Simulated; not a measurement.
CsI (CsCl type, Pm-3m), plane-wave PAW PBE, all energies at zero smearing, with the estimated change up to a 700 eV cutoff added, with one set of potentials and settings (totals compare only within such a set). Cell of 2 atoms (1 Cs, 1 I): -13186.754 eV.

```json
[
 {"element": "Cs", "reference phase": "P6_3/mmc, 2 atoms in the cell", "E (eV/atom)": "-5670.7673"},
 {"element": "I", "reference phase": "Cmce, 4 atoms in the cell", "E (eV/atom)": "-7512.9095"}
]
```

Formation energy per atom, worked out: (-13186.754 − 1×(-5670.7673) − 1×(-7512.9095))/2 = -1.539 eV/atom (-148 kJ per mol of atoms), at 0 K, without zero-point energy or fitted corrections.

Measured, for comparison: ΔH_f (eV/atom) -1.80 [room temperature; 298 K; as given in Amanda Wang, Ryan Kingsbury, Matthew McDermott et al., Scientific Reports (2021), doi:10.1038/s41598-021-94550-5] against -1.54. The calculation is for a static lattice.

The PBE relaxation kept the symmetry of its start. The references are the lowest solids computed at this level, not always the standard phases. Spin–orbit coupling is left out wherever it is not named.

Potentials: the later of the program's two PAW sets.
